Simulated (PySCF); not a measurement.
# BCl2 (SMILES Cl[B]Cl): UBLYP/def2-TZVP

Aim: the energy change on altering one bond length of BCl2 at UBLYP/def2-TZVP, from 2 runs. 

The results are computed with PySCF 2.14.0.

2 further runs of the same task are left out: 2 set aside as unsound or not needed. Runs told in other sessions of the task aren't counted.

## 1. The molecule

BCl2: 3 atoms, total charge 0, spin state doublet. As SMILES, `Cl[B]Cl`. The coordinates come from a PBE0-D4/def2-TZVP relaxation.

Bond lengths: Cl1–B2 1.720 Å, B2–Cl3 1.720 Å. Angles: Cl1–B2–Cl3 125.4°.

## 2. The energy at UBLYP/def2-TZVP

job.py reads:

```python
from pyscf import gto, dft

mol = gto.Mole()
mol.atom = '''
Cl       0.371500      -1.525600       0.030000
B       -0.463900      -0.050300      -0.256900
Cl       0.081500       1.511100       0.213700
'''
mol.spin = 1
mol.verbose = 4
mol.charge = 0
mol.max_memory = 1860
mol.basis = 'def2-tzvp'
mol.build()

myscf = dft.UKS(mol, xc='blyp')
myscf.grids.level = 5
myscf.conv_tol = 1e-10
myscf.kernel()
if not myscf.converged:
    myscf = myscf.newton().run(myscf.mo_coeff, myscf.mo_occ)

e_tot = myscf.e_tot
print('E(%s) = %.9f' % ('BLYP', e_tot))
```

Command:

```
OMP_NUM_THREADS=1 python job.py
```

Output:

```text
PySCF version 2.14.0

[INPUT] num. atoms = 3
[INPUT] num. electrons = 39
[INPUT] charge = 0
[INPUT] spin (= nelec alpha-beta = 2S) = 1
[INPUT] symmetry False subgroup None
[INPUT] Mole.unit = angstrom
[INPUT] Symbol           X                Y                Z      unit          X                Y                Z       unit  Magmom
[INPUT]  1 Cl     0.371500000000  -1.525600000000   0.030000000000 AA    0.702033255276  -2.882966175636   0.056691783737 Bohr   0.0
[INPUT]  2 B     -0.463900000000  -0.050300000000  -0.256900000000 AA   -0.876643949186  -0.095053224066  -0.485470641401 Bohr   0.0
[INPUT]  3 Cl     0.081500000000   1.511100000000   0.213700000000 AA    0.154012679152   2.855565146830   0.403834472820 Bohr   0.0

nuclear repulsion = 102.359078510122
number of shells = 37
number of NR pGTOs = 172
number of NR cGTOs = 105
basis = def2-tzvp
ecp = {}

******** <class 'pyscf.dft.uks.UKS'> ********
method = UKS
initial guess = minao
damping factor = 0
level_shift factor = 0
DIIS = <class 'pyscf.scf.diis.CDIIS'>
diis_start_cycle = 1
diis_space = 8
diis_damp = 0
SCF conv_tol = 1e-10
SCF conv_tol_grad = None
SCF max_cycles = 50
direct_scf = True
direct_scf_tol = 1e-13
number electrons alpha = 20  beta = 19
XC library pyscf.dft.libxc version 7.0.0
    S. Lehtola, C. Steigemann, M. J.T. Oliveira, and M. A.L. Marques.,  SoftwareX 7, 1–5 (2018)
XC functionals = blyp
    A. D. Becke.,  Phys. Rev. A 38, 3098 (1988)
    C. Lee, W. Yang, and R. G. Parr.,  Phys. Rev. B 37, 785 (1988)
    B. Miehlich, A. Savin, H. Stoll, and H. Preuss.,  Chem. Phys. Lett. 157, 200 (1989)
radial grids:
    Treutler-Ahlrichs [JCP 102, 346 (1995); DOI:10.1063/1.469408] (M4) radial grids

becke partition: Becke, JCP 88, 2547 (1988); DOI:10.1063/1.454033
pruning grids: <function nwchem_prune>
grids dens level: 5
symmetrized grids: False
atomic radii adjust function: <function treutler_atomic_radii_adjust>
small_rho_cutoff = 0
Set gradient conv threshold to 1e-05
tot grids = 129256
init E= -945.550276077713
[... the frontier-level lines of each cycle are left out ...]


cycle= 1 E= -945.260733836299  delta_E= 0.29  |g|= 0.147  |ddm|= 1.27
cycle= 2 E= -945.253945903106  delta_E= 0.00679  |g|= 0.192  |ddm|= 0.331
cycle= 3 E= -945.270726405124  delta_E= -0.0168  |g|= 0.0563  |ddm|= 0.179
cycle= 4 E= -945.272096337907  delta_E= -0.00137  |g|= 0.0251  |ddm|= 0.0675
cycle= 5 E= -945.272456384612  delta_E= -0.00036  |g|= 0.00263  |ddm|= 0.0207
cycle= 6 E= -945.272460478605  delta_E= -4.09e-06  |g|= 0.0011  |ddm|= 0.00427
cycle= 7 E= -945.272461129499  delta_E= -6.51e-07  |g|= 0.00012  |ddm|= 0.000838
cycle= 8 E= -945.272461140412  delta_E= -1.09e-08  |g|= 3.03e-05  |ddm|= 0.000157
cycle= 9 E= -945.272461141099  delta_E= -6.87e-10  |g|= 6.81e-06  |ddm|= 5.69e-05
cycle= 10 E= -945.272461141122  delta_E= -2.23e-11  |g|= 3.93e-06  |ddm|= 1.2e-05
Extra cycle  E= -945.272461141099  delta_E= 2.23e-11  |g|= 7.3e-06  |ddm|= 9.68e-06
converged SCF energy = -945.272461141099  <S^2> = 0.75227743  2S+1 = 2.0022761
E(BLYP) = -945.272461141
```

Wall time 19 s (1 thread of Arm Neoverse V1, shared host); peak memory 0.54 GiB.

## 3. The distorted shape

run.py reads:

```python
from pyscf import gto, dft

mol = gto.M(
    atom='''
Cl     0.186731    -4.358200    -0.387938
B     -1.391946    -1.570287    -0.930101
Cl     0.154013     2.855565     0.403834
''',
    spin=1,
    max_memory=1860,
    verbose=3,
    basis='def2-tzvp',
    unit='bohr',
)

calc0 = dft.UKS(mol, xc='blyp')
calc0.conv_tol = 1e-10
calc0.grids.level = 5
calc0.kernel()
if not calc0.converged:
    calc0 = calc0.newton().run(calc0.mo_coeff, calc0.mo_occ)

etot = calc0.e_tot
print('Final energy', etot)
```

Command:

```
OMP_NUM_THREADS=1 python run.py
```

Output:

```text
WARN: HOMO -0.210281870677179 >= LUMO -0.210281870677171

converged SCF energy = -945.198320648112  <S^2> = 0.75989064  2S+1 = 2.0098663
Final energy -945.1983206481116
```

It took 25 s on 1 thread of Arm Neoverse V1, shared host; peak memory 0.54 GiB.

## 4. Summary of results

Level: UBLYP/def2-TZVP.

| quantity | value |
| --- | --- |
| first shape: total energy | -945.27246 Eh |
| first shape: dipole moment | 0.42 D |
| first shape: HOMO energy (highest over α and β) | -4.91 eV |
| first shape: LUMO energy (lowest over α and β) | -3.04 eV |
| first shape: ⟨S²⟩ | 0.752 |
| distorted shape: total energy | -945.19832 Eh |
| distorted shape: dipole moment | 4.00 D |
| distorted shape: HOMO energy (highest over α and β) | -6.55 eV |
| distorted shape: LUMO energy (lowest over α and β) | -5.25 eV |
| distorted shape: ⟨S²⟩ | 0.760 |
| energy change with the B2–Cl3 bond stretched from 1.720 to 2.579 Å | 2.017 eV |

What this shows: With the B2–Cl3 bond stretched from 1.720 to 2.579 Å the energy rises by 2.02 eV (195 kJ/mol). The first shape isn't relaxed at this level, so the change isn't measured from a minimum.
